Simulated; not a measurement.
# Band gap of GeS (Pnma, No. 62) at several levels of theory

The reference, 1.65 eV (measured, room temperature, not corrected to a static lattice, our sources range from 1.58 to 1.65; as tabulated in Setten et al. (2017), arXiv:1709.07349), can be set against the levels below with or without spin–orbit coupling, which shifts the gap of this solid by less than 0.01 eV.

```json
[
 {"level (code)": "LDA", "value (eV)": "0.70 (indirect)", "cell (Å³/atom)": "18.97"},
 {"level (code)": "PBEsol", "value (eV)": "0.81 (indirect)", "cell (Å³/atom)": "19.58"},
 {"level (code)": "HSE06", "value (eV)": "(withheld)", "cell (Å³/atom)": "21.84"},
 {"level (code)": "G0W0@PBEsol", "value (eV)": "1.59 (indirect)", "cell (Å³/atom)": "20.48"},
 {"level (code)": "G0W0@PBEsol+SOC", "value (eV)": "1.58", "cell (Å³/atom)": "20.48"}
]
```

Question: Some entries are withheld; supply them. The HSE06 gap is read only at the points of a 2 × 6 × 6 k mesh, which can miss band edges between them and so give too large a gap.

Answer: 
- HSE06, value (eV): 1.70 (at Γ, the smallest gap on that mesh; a smaller, indirect gap between mesh points isn't ruled out)

Computed values are for a static lattice. Spin–orbit coupling is included only where a level's name says +SOC; with heavier elements it mostly lowers gaps and can invert bands.  LDA: LDA has no dispersion term either, though it tends to give short spacings of layers, chains or molecules. PBEsol, HSE06: the cell comes from a level without a dispersion term, which matters for the spacing of layers, chains or molecules. G0W0@PBEsol, G0W0@PBEsol+SOC: filled d or f shells below the valence bands can shift G0W0 gaps through exchange with them, which wasn't tested here. G0W0@PBEsol+SOC: spin–orbit coupling enters as the shift of the gap found with a semilocal functional. Values are at the level's own equilibrium cell; G0W0@PBEsol at the measured cell; G0W0@PBEsol+SOC at the measured cell. Cutoffs and k meshes differ between the levels. The program's density-functional and Hartree–Fock values are scalar-relativistic unless marked +SOC, with PAW data made under PBE.
